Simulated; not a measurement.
CrO2 (rutile, space group No. 136) is relaxed with the unnamed program at the r²SCAN level (PAW). What lattice parameters of the conventional cell result?

a = 4.404 Å, c = 2.912 Å.

These are the values of the symmetrised cell.

Give the free coordinates with the occupied sites.

In one choice of origin and axes:

```json
[
 {"atom": "Cr", "site": "2a", "symmetry": "m.mm", "x": "0.0000", "y": "0.0000", "z": "0.0000"},
 {"atom": "O", "site": "4f", "symmetry": "m.2m", "x": "0.3028", "y": "0.3028", "z": "0.0000"}
]
```

Is it a metal or does it have a gap at this level?

No gap at this level.

Measured, for comparison: gap (eV) 0.00 [metal; temperature not stated; as given in Steven P. Lewis, Philip B. Allen, Taizo Sasaki, Physical review. B, Condensed matter (1997), arXiv:mtrl-th/9608006] against 0.00; a (Å) 4.419 [room temperature; as given in Zenji Hiroi, Progress in Solid State Chemistry (2015), arXiv:1503.02262] against 4.404; c (Å) 2.915 [room temperature; as given in Zenji Hiroi, Progress in Solid State Chemistry (2015), arXiv:1503.02262] against 2.912. The calculation is for a static lattice.

Space group P4_2/mnm (rutile). The cell was relaxed with r²SCAN under the symmetry of its start. Spin order of the final state: ferromagnetic, chosen from 2 collinear starts compared on coarse meshes (ties went to the first, and starts can fall back to one state), not a proven ground state. Textbook magnetic order: ferromagnetic. Other orbital occupations within this spin state were not tried. No Hubbard U is applied. The compound may be a true metal, but semilocal functionals without U, or a wrong spin order, can also close a gap.

Potentials: the later of the program's two PAW sets.
